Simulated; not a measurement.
1T (CdI2-type) HfS₂ was calculated with PBEsol (plane waves, PAW).

Numerical settings: plane-wave cutoff 520 eV, 12×12×6 k mesh (along the axes of the cell as run), scalar-relativistic PAW data made under PBE.

Cell (measured lattice):

```
HfS2
1.0
    3.63500     0.00000     0.00000
   -1.81750     3.14800     0.00000
    0.00000     0.00000     5.83700
Hf S
1 2
Cartesian
  0.00000   0.00000   0.00000
  0.00000   2.09867   1.42838
  1.81750   1.04933   4.40862
```

Predict the Poisson ratio (of a polycrystal, Voigt–Reuss–Hill average), elastic constant C33, elastic constant C11, elastic constant C12, elastic constant C13, elastic constant C44 and elastic constant C66.


* **Poisson ratio**: 0.182
* **elastic constant C33**: 23.7 GPa
* **elastic constant C11**: 132 GPa
* **elastic constant C12**: 21.0 GPa
* **elastic constant C13**: 3.06 GPa
* **elastic constant C44**: 8.11 GPa
* **elastic constant C66**: 55.4 GPa

Measured, for comparison: elastic constant C33 39.4 GPa (temperature not stated, not corrected to a static lattice; as tabulated in Björkman et al. (2012), arXiv:1206.3542). Computed (rounded) less measured: elastic constant C33 -40 %.

Note: the cell isn't this level's own, so it is under some stress, which shifts stiffness and frequencies. C13 is the mean of 2.0 and 4.1 GPa, the two stress–strain slopes that this stress makes unequal.

Elastic constants are with the ions relaxed.

Spin–orbit coupling is not included.
